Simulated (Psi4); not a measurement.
# One shape, several levels: triplet CHNO

We compute a comparison of 4 runs (UB3LYP/def2-TZVPP, UBHLYP/def2-TZVPP, UCAM-B3LYP/def2-TZVPP, UPBE0/def2-TZVPP) of triplet CHNO. 

The results are computed with Psi4 1.11.

**What is known from experiment.**

Double ionization of gaseous HNCO, studied in an effusive jet by photoelectron–photoelectron coincidence at a photon energy of 40.8 eV, sets in at 32.2 ± 0.2 eV and peaks at 32.8 ± 0.3 eV [1]. The peak is reported as the vertical energy, and is therefore the figure to set beside a calculation at the neutral geometry. With the help of a calculation, the band is assigned to the ³A″ ground state of HNCO²⁺, formed by removing one electron each from the 2a″ and 9a′ orbitals [1]. The vertical triple ionization energy is 65 ± 1 eV, derived from spectral onsets in multi-electron coincidence measurements involving C 1s hole and core–valence states [1].

Infrared bands of the monomer isolated in solid argon at 10 K lie at 3511.5 cm⁻¹ (N–H stretch, in a region containing a Fermi resonance doublet), 770.0 cm⁻¹ (HNC bend) and 573.5 cm⁻¹ (NCO bend) [4]. The antisymmetric NCO stretch is at 2259.0 cm⁻¹ [3][4]. For the N–H stretch, anharmonicity places the observed fundamental well below the harmonic frequency, and the argon matrix lowers it by roughly a further 30 cm⁻¹ from the gas-phase position.

A pure HNCO multilayer on gold at 17 K, examined by reflection–absorption infrared spectroscopy, absorbs at 2240 cm⁻¹ (N=C=O asymmetric stretch) and at 3231, 3362 and 3554 cm⁻¹, all three assigned to N–H stretching [2]. These bands belong to the molecular solid and not to the free molecule; hydrogen bonding probably accounts for the two lower N–H positions. The 3554 cm⁻¹ band lies above that of the argon-isolated monomer, which is unusual for a hydrogen-bonded N–H stretch and makes its assignment doubtful.

Sources

[1] "Double and triple ionization of isocyanic acid" (2019, arXiv:1908.11441)
[2] "Hydrogenation at low temperatures does not always lead to saturation: the case of HNCO" (2015, arXiv:1502.03282)
[3] "Structure and IR Spectroscopic Properties of HNCO Complexes with SO2 Isolated in Solid Argon" (2021, doi:10.3390/molecules26216441)
[4] "Experimental FTIR-MI and Theoretical Studies of Isocyanic Acid Aggregates" (2023, doi:10.3390/molecules28031430)

This is context; the session makes no direct comparison.

## 1. The molecule

CHNO has 4 atoms, charge 0, and is taken as a triplet. SMILES of the parent species: `N=C=O`. Geometry: relaxed at PBE0-D4/def2-TZVP. That shape belongs to the parent species and isn't relaxed for this state.

Bond lengths: N1–C2 1.208 Å, C2–O3 1.161 Å, N1–H4 1.004 Å. Angles: N1–C2–O3 173.0°, C2–N1–H4 125.4°.

## 2. The energy at UB3LYP/def2-TZVPP (run 1)

File chno.xyz:

```xyz
4
CHNO
N      0.505000    -0.390800    -0.422600
C     -0.462300     0.160800     0.046400
O     -1.461800     0.645200     0.383400
H      1.419000    -0.415200    -0.007200
```

File run.py:

```python
import psi4

psi4.set_memory('1600 MB')
psi4.set_num_threads(1)
psi4.set_output_file('chno.out', False)

with open('chno.xyz') as f:
    atoms = ''.join(f.readlines()[2:])
mol = psi4.geometry('0 3\n' + atoms + 'symmetry c1\nno_reorient\nno_com')

psi4.set_options({
    'basis': 'def2-TZVPP',
    'reference': 'uks',
    'puream': True,
    'e_convergence': 1e-09,
    'd_convergence': 1e-08,
    'scf_type': 'pk',
    'dft_radial_points': 99,
    'dft_spherical_points': 590,
    'maxiter': 200,
})

e_tot, wfn = psi4.energy("b3lyp", return_wfn=True)
print(f'b3lyp energy: {e_tot:.10f} Eh')
```

On the command line:

```bash
$ python run.py
```

chno.out:

```text
[...]
  Running in c1 symmetry.
[...]
  Nuclear repulsion =   59.480594069378874
[...]
  Multiplicity = 3
[...]
  Nalpha       = 12
  Nbeta        = 10
[...]
    Number of basis functions: 107
[...]
   @UKS iter   1:  -168.37310599341151   -9.31979e-02   5.77515e-03 DIIS/ADIIS
[...]
   @UKS iter  14:  -168.53269701963961   -1.73372e-11   7.56049e-09 DIIS
[...]
   @S^2 Observed:                2.016840285E+00
[...]
    Orbital Energies [Eh]
    ---------------------
    Alpha Occupied:
       1A    -19.209957     2A    -14.407785     3A    -10.259494
       4A     -1.142391     5A     -0.998811     6A     -0.644286
       7A     -0.538328     8A     -0.511410     9A     -0.495975
      10A     -0.386998    11A     -0.382029    12A     -0.090534
    Alpha Virtual:
      13A      0.004886    14A      0.028288    15A      0.084919
      16A      0.174728    17A      0.188564    18A      0.208787
      19A      0.288460    20A      0.308819    21A      0.346700
      22A      0.394183    23A      0.414129    24A      0.426852
      25A      0.511433    26A      0.534863    27A      0.547232
[...]
  @UKS Final Energy:  -168.53269701963961
   => Energetics <=
    Nuclear Repulsion Energy =             59.4805940693788742
    One-Electron Energy =                -346.3115881424960776
    Two-Electron Energy =                 135.5365906058188727
    DFT Exchange-Correlation Energy =     -17.2382935523412684
    Empirical Dispersion Energy =           0.0000000000000000
    VV10 Nonlocal Energy =                  0.0000000000000000
    Total Energy =                       -168.5326970196396132
[...]
 Multipole Moments:
 ------------------------------------------------------------------------------------
     Multipole            Electronic (a.u.)      Nuclear  (a.u.)        Total (a.u.)
 ------------------------------------------------------------------------------------
 L = 1.  Multiply by 2.5417464519 to convert [e a0] to [Debye]
 Dipole X            :         18.5216003          -17.9792323            0.5423680
 Dipole Y            :         -5.7255126            5.6230691           -0.1024436
 Dipole Z            :         -0.6240734            0.7184739            0.0944005
 Magnitude           :                                                    0.5599725
[...]
```

The script printed:

```text
Memory set to   1.490 GiB by Python driver.
  Threads set to 1 by Python driver.
b3lyp energy: -168.5326970196 Eh
```

It took 16 s on 1 thread of Intel Xeon 6975P-C (Granite Rapids), shared host; peak memory 0.59 GiB.

## 3. A single-point energy at UBHLYP/def2-TZVPP (run 2)

File chno.inp:

```
memory 1600 MB

molecule {
  0 3
  N      0.505000    -0.390800    -0.422600
  C     -0.462300     0.160800     0.046400
  O     -1.461800     0.645200     0.383400
  H      1.419000    -0.415200    -0.007200
  symmetry c1
  no_reorient
  no_com
}

set globals {
  reference uks
  puream true
  e_convergence 1e-09
  d_convergence 1e-08
  scf_type pk
  dft_radial_points 99
  dft_spherical_points 590
  maxiter 200
}

e, wfn = energy("bhhlyp/def2-TZVPP", return_wfn=True)
oeprop(wfn, "MAYER_INDICES", "QUADRUPOLE", "DIPOLE", title="BHHLYP")
print_variables()
```

On the command line:

```bash
$ psi4 -n 1 chno.inp chno.out
```

chno.out:

```text
[...]
  Running in c1 symmetry.
[...]
  Nuclear repulsion =   59.480594069378874
[...]
  Multiplicity = 3
[...]
  Nalpha       = 12
  Nbeta        = 10
[...]
    Number of basis functions: 107
[...]
   @UKS iter   1:  -168.34707133691171   -3.01162e-01   4.31573e-03 ADIIS/DIIS
[...]
   @UKS iter  17:  -168.43893166622701   -9.54969e-12   9.67937e-09 DIIS
[...]
   @S^2 Observed:                2.040829305E+00
[...]
    Orbital Energies [Eh]
    ---------------------
    Alpha Occupied:
       1A    -19.761050     2A    -14.891575     3A    -10.665440
       4A     -1.281510     5A     -1.126819     6A     -0.734076
       7A     -0.626204     8A     -0.586066     9A     -0.583406
      10A     -0.464400    11A     -0.457280    12A     -0.143465
    Alpha Virtual:
      13A      0.042965    14A      0.092233    15A      0.123397
      16A      0.208447    17A      0.232101    18A      0.245939
      19A      0.350930    20A      0.357196    21A      0.395057
      22A      0.442969    23A      0.462998    24A      0.490464
      25A      0.564118    26A      0.592451    27A      0.610015
[...]
  @UKS Final Energy:  -168.43893166622701
   => Energetics <=
    Nuclear Repulsion Energy =             59.4805940693788742
    One-Electron Energy =                -346.3216375467947046
    Two-Electron Energy =                 129.4312980409446254
    DFT Exchange-Correlation Energy =     -11.0291862297557799
    Empirical Dispersion Energy =           0.0000000000000000
    VV10 Nonlocal Energy =                  0.0000000000000000
    Total Energy =                       -168.4389316662270062
[...]
 Multipole Moments:
 ------------------------------------------------------------------------------------
     Multipole            Electronic (a.u.)      Nuclear  (a.u.)        Total (a.u.)
 ------------------------------------------------------------------------------------
 L = 1.  Multiply by 2.5417464519 to convert [e a0] to [Debye]
 Dipole X            :         18.6846461          -17.9792323            0.7054138
 Dipole Y            :         -5.7772087            5.6230691           -0.1541396
 Dipole Z            :         -0.6317877            0.7184739            0.0866862
 Magnitude           :                                                    0.7272428
 L = 2.  Multiply by 1.3450342976 to convert [e a0^2] to [Debye ang]
 Quadrupole XX       :        -92.0136272           79.1917110          -12.8219161
 Quadrupole XY       :         36.4159034          -35.5745933            0.8413101
[...]
```

Run time: 18 s. Hardware: 1 thread of Intel Xeon 6975P-C (Granite Rapids), shared host; peak memory 0.59 GiB.

Run 3 isn't shown in full; the table further down has it.

## 4. Energy and gradient at UPBE0/def2-TZVPP (run 4)

File input.inp:

```
memory 1600 mb

molecule {
  0 3
  N      0.505000    -0.390800    -0.422600
  C     -0.462300     0.160800     0.046400
  O     -1.461800     0.645200     0.383400
  H      1.419000    -0.415200    -0.007200
  symmetry c1
}

set basis def2-TZVPP
set reference uks
set puream true
set e_convergence 1e-09
set d_convergence 1e-08
set scf_type pk
set dft_radial_points 99
set dft_spherical_points 590
set maxiter 200

gradient('pbe0')
```

On the command line:

```bash
$ psi4 -i input.inp -o input.out -n 1
```

input.out:

```text
[...]
  Running in c1 symmetry.
[...]
  Nuclear repulsion =   59.480594069378860
[...]
  Multiplicity = 3
[...]
  Nalpha       = 12
  Nbeta        = 10
[...]
    Number of basis functions: 107
[...]
   @UKS iter   1:  -168.21447176001504   -1.49523e-01   5.12161e-03 DIIS/ADIIS
[...]
   @UKS iter  14:  -168.34166084811571   -4.12967e-11   9.57368e-09 DIIS
[...]
   @S^2 Observed:                2.020972393E+00
[...]
  @UKS Final Energy:  -168.34166084811571
   => Energetics <=
    Nuclear Repulsion Energy =             59.4805940693788600
    One-Electron Energy =                -346.2816413990240676
    Two-Electron Energy =                 134.4839877066175973
    DFT Exchange-Correlation Energy =     -16.0246012250881122
    Empirical Dispersion Energy =           0.0000000000000000
    VV10 Nonlocal Energy =                  0.0000000000000000
    Total Energy =                       -168.3416608481157084
[...]
 Multipole Moments:
 ------------------------------------------------------------------------------------
     Multipole            Electronic (a.u.)      Nuclear  (a.u.)        Total (a.u.)
 ------------------------------------------------------------------------------------
 L = 1.  Multiply by 2.5417464519 to convert [e a0] to [Debye]
 Dipole X            :         -1.1955279            1.7679693            0.5724414
 Dipole Y            :          0.4128530           -0.5238936           -0.1110406
 Dipole Z            :          0.1149734           -0.0203745            0.0945989
 Magnitude           :                                                    0.5907353
[...]
  -Total Gradient:
     Atom            X                  Y                   Z
    ------   -----------------  -----------------  -----------------
       1       -0.050017466599     0.073483629000     0.101947523412
       2       -0.014631856847    -0.025372187292    -0.051157002523
       3        0.105130196886    -0.042093460033    -0.020131546153
       4       -0.040480360084    -0.006017908862    -0.030658592081
[...]
```

Wall time 21 s (1 thread of Intel Xeon 6975P-C (Granite Rapids), shared host); peak memory 0.59 GiB.

## 5. All runs side by side

| run | level | task | energy (Eh) | dipole moment (D) | HOMO energy (eV) | ⟨S²⟩ | wall time |
| --- | --- | --- | --- | --- | --- | --- | --- |
| 1 | UB3LYP/def2-TZVPP | energy | -168.532697 | 1.42 | -2.46 | 2.017 | 16 s |
| 2 | UBHLYP/def2-TZVPP | energy | -168.438932 | 1.85 | -3.90 | 2.041 | 18 s |
| 3 | UCAM-B3LYP/def2-TZVPP | gradient | -168.462046 | 1.76 | -4.02 | 2.023 | 33 s |
| 4 | UPBE0/def2-TZVPP | gradient | -168.341661 | 1.50 | -2.63 | 2.021 | 21 s |

## 6. Results

```
                                 quantity          value
                      run 4: total energy  -168.34166 Eh
                     run 4: dipole moment         1.50 D
run 4: HOMO energy (highest over α and β)       -2.63 eV
                              run 4: ⟨S²⟩          2.021
          run 4: largest force on an atom     6.955 eV/Å
```

**Reading.** The dipole moment (its size) runs from 1.42 D (UB3LYP/def2-TZVPP) to 1.85 D (UBHLYP/def2-TZVPP). Totals of different functionals can't be ranked against each other. All runs together took 88 s, the longest 33 s.
